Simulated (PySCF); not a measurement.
**PBE/STO-6G run of OCS (carbonyl sulfide)**

What is the vertical singlet–triplet gap of OCS (carbonyl sulfide) at PBE/STO-6G? Input form: a Python script.

The results are computed with PySCF 2.14.0.

7 further runs of the same task are left out: 7 set aside as unsound or not needed.

**What is known from experiment.**

Microwave absorption spectroscopy gives ground-state bond lengths of $116 \pm 2$ pm for O–C and $156 \pm 3$ pm for C–S, quoted from earlier work [4]. These margins are unusually wide for microwave work on so small a molecule.

Laser-induced electron diffraction images the molecule within femtoseconds of ionization. For a cold beam of nearly pure ground-state OCS, a fit of scattering theory to the data gives $115 \pm 3$ pm for O–C and $155 \pm 4$ pm for C–S [4]. Both agree with the microwave values within the uncertainties. Freeing the O–S distance in the fit gives 270 pm, which the source takes as a linear molecule without sign of stretching [4].

Infrared spectroscopy of ices gives band positions for OCS in condensed surroundings. The C–O stretch lies at $2049\ \mathrm{cm^{-1}}$ in solid OCS on compact amorphous solid water at 10 K [2], and near $2040\ \mathrm{cm^{-1}}$ for OCS formed in irradiated CO:H$_2$S ice at 6 and 25 K [3]. In irradiated $^{13}$C$^{18}$O:CS$_2$ ice at 7 K, $^{18}$O$^{13}$CS is clearly identified at $1955\ \mathrm{cm^{-1}}$, whereas the $^{18}$OCS feature at $2009\ \mathrm{cm^{-1}}$ overlaps with C$_3$S$_2$ bands [3]. A band at $860\ \mathrm{cm^{-1}}$, seen when OCS and H atoms are codeposited on the water ice at 10 K, is assigned to the C–S stretch [2]. A harmonic calculation on the free molecule should place the C–O stretch higher, because anharmonicity lowers the fundamental by roughly $30\ \mathrm{cm^{-1}}$ and the ice lowers it further.

Infrared measurements in liquid argon give complexation enthalpies, from which energies for the isolated tetrel-bonded complexes are derived with large computed solvation, thermal and zero-point corrections: $-14.1 \pm 0.9$ kJ/mol with trimethylamine and $-13.6 \pm 1.2$ kJ/mol with dimethyl ether [1]. The difference lies within the uncertainties.

The experimental dipole moment, quoted from earlier work, is 0.715 D, described as pointing from O to S [1].

Sources

[1] "A Combined Experimental/Quantum-Chemical Study of Tetrel, Pnictogen, and Chalcogen Bonds of Linear Triatomic Molecules" (2021, doi:10.3390/molecules26226767)
[2] "Successive H-atom addition to solid OCS on compact amorphous solid water" (2021, arXiv:2109.02296)
[3] "Ice origins of OCS and chemistry of CS2-bearing ice mantles" (2024, arXiv:2410.07736)
[4] "Atomic-resolution imaging of carbonyl sulfide by laser-induced electron diffraction" (2019, arXiv:1905.03541)

The runs below aren't set against these values.

### Step 1. The molecule

OCS: 3 atoms, total charge 0, spin state singlet. As SMILES, `O=C=S`. Geometry: relaxed at PBE0-D4/def2-TZVP.

Bond lengths: O1–C2 1.152 Å, C2–S3 1.558 Å. Angles: O1–C2–S3 180.0°.

### Step 2. A single-point energy at PBE/STO-6G

job.py

```python
from pyscf import gto, dft

molecule = gto.Mole()
molecule.atom = '''
O      0.921990     0.684410     0.582150
C      0.096740     0.071800     0.061080
S     -1.018720    -0.756210    -0.643230
'''
molecule.basis = 'sto-6g'
molecule.max_memory = 1860
molecule.verbose = 4
molecule.build()

mf = dft.RKS(molecule)
mf.xc = 'pbe'
mf.conv_tol = 1e-10
mf.grids.level = 5
mf.kernel()
if not mf.converged:
    mf = mf.newton().run(mf.mo_coeff, mf.mo_occ)

energy = mf.e_tot
print(f'total energy: {energy:.8f} hartree')
```

Launch:

```
$ OMP_NUM_THREADS=1 python job.py
```

Standard output:

```text
PySCF version 2.14.0

[INPUT] num. atoms = 3
[INPUT] num. electrons = 30
[INPUT] charge = 0
[INPUT] spin (= nelec alpha-beta = 2S) = 0
[INPUT] symmetry False subgroup None
[INPUT] Mole.unit = angstrom
[INPUT] Symbol           X                Y                Z      unit          X                Y                Z       unit  Magmom
[INPUT]  1 O      0.921990000000   0.684410000000   0.582150000000 AA    1.742308589588   1.293347456914   1.100104063416 Bohr   0.0
[INPUT]  2 C      0.096740000000   0.071800000000   0.061080000000 AA    0.182812105290   0.135682335744   0.115424471688 Bohr   0.0
[INPUT]  3 S     -1.018720000000  -0.756210000000  -0.643230000000 AA   -1.925101797617  -1.429029792657  -1.215528535104 Bohr   0.0

nuclear repulsion = 79.6549959314454
number of shells = 11
number of NR pGTOs = 114
number of NR cGTOs = 19
basis = sto-6g
ecp = {}

[... 54 lines left out ...]
converged SCF energy = -509.408520075768
total energy: -509.40852008 hartree
```

It took 2.4 s on 1 thread of Arm Neoverse V2, shared host; peak memory 0.19 GiB.

### Step 3. The triplet, same level

job.py

```python
from pyscf import gto, dft

system = gto.M(
    atom='O 0.921990 0.684410 0.582150; C 0.096740 0.071800 0.061080; S -1.018720 -0.756210 -0.643230',
    max_memory=1860,
    verbose=3,
    basis='sto-6g',
    spin=2,
)

ks = dft.UKS(system, xc='pbe')
ks.grids.level = 5
ks.conv_tol = 1e-10
ks.kernel()
if not ks.converged:
    ks = ks.newton().run(ks.mo_coeff, ks.mo_occ)

e_final = ks.e_tot
print(f'total energy: {e_final:.8f} hartree')
```

Launch:

```
$ OMP_NUM_THREADS=1 python job.py
```

Standard output:

```text
WARN: HOMO -0.000582182229481851 >= LUMO -0.253139599377755

WARN: HOMO 0.176537375295674 >= LUMO -0.098417316025995

WARN: HOMO 0.0875187590891632 >= LUMO -0.121034167239606

WARN: HOMO 0.10017987405494 >= LUMO -0.125679122563412

WARN: HOMO 0.0801621835583789 >= LUMO -0.12063443575738

WARN: HOMO 0.0801712785644353 >= LUMO -0.116984099558785

WARN: HOMO 0.0793460516856451 >= LUMO -0.117099224342628

WARN: HOMO 0.0793715474585345 >= LUMO -0.117268353663385

WARN: HOMO 0.0793762594526534 >= LUMO -0.117272571680599

WARN: HOMO 0.0793746638386178 >= LUMO -0.117270010312278

WARN: HOMO 0.0793746434932181 >= LUMO -0.11726972126598

WARN: HOMO 0.0793750311799157 >= LUMO -0.117269848628246

converged SCF energy = -509.203961331835  <S^2> = 2.0006416  2S+1 = 3.0004277
total energy: -509.20396133 hartree
```

It took 3.9 s on 1 thread of Arm Neoverse V2, shared host; peak memory 0.2 GiB.

### Step 4. What came out

At PBE/STO-6G:

```
                                        quantity          value
                           singlet: total energy  -509.40852 Eh
                          singlet: dipole moment         0.55 D
                            singlet: HOMO energy       -3.82 eV
                            singlet: LUMO energy        2.13 eV
                          singlet: HOMO–LUMO gap        5.95 eV
                           triplet: total energy  -509.20396 Eh
                          triplet: dipole moment         1.53 D
                                   triplet: ⟨S²⟩          2.001
vertical energy of the triplet above the singlet       5.566 eV
```

**Reading.** At this shape the triplet lies 5.57 eV (128 kcal/mol) above the singlet. In a minimal basis such a difference can be off by several eV, whatever the method. Mulliken charges (singlet) run from -0.14 on O1 to +0.15 on S3; they depend strongly on the basis.
